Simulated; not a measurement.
In the unnamed program at the PBE+D3(BJ) level (PAW), SnS2 in the CdI2 type structure (P-3m1) relaxes to a = 3.669 Å, c = 5.806 Å. Sn has 6 nearest neighbours from 2.58 Å (octahedral); S has 3 nearest neighbours from 2.58 Å (trigonal pyramidal). Against the elements it lies at -0.45 eV/atom, with no fitted shifts.

The Kohn–Sham gap is 1.22 eV (indirect). The screened hybrid HSE06 puts the gap at 2.08 eV. Gap from PBE+D3(BJ) with spin–orbit coupling: 1.22 eV. Electrons at the band edge weigh 0.24, 0.46, 0.74 mₑ (principal values). The hole mass is 0.26, 4.6, 5.5 mₑ (principal values).

The bulk modulus is 26.1 GPa. The relaxed-ion elastic constants in GPa are C11 = 126, C12 = 32.7, C13 = 13.5, C14 = -1.4, C33 = 29.4, C44 = 11.0. The elastic constants imply a Debye temperature near 264 K. Without the LO–TO term the highest mode at Γ lies at 333 cm⁻¹. Bader charges are Sn +1.55, S -0.78 e.

Measured, for comparison: gap (eV) 2.18 [indirect; temperature not stated; as given in Joseph M. Gonzalez, Ivan I. Oleynik, Physical review. B. (2016), arXiv:1609.04381] against 1.22 (1.22 with spin–orbit coupling); HSE06 2.08; a (Å) 3.646 [room temperature; as given in arXiv:1803.05430] against 3.669; c (Å) 5.893 [room temperature; as given in arXiv:1803.05430] against 5.806. The calculation is for a static lattice.

The PBE+D3(BJ) relaxation kept the symmetry of its start. The references are the lowest solids computed at this level, not always the standard phases. Scalar-relativistic: spin–orbit coupling is off unless named, which matters more the heavier the elements.

Potentials: the later of the program's two PAW sets.
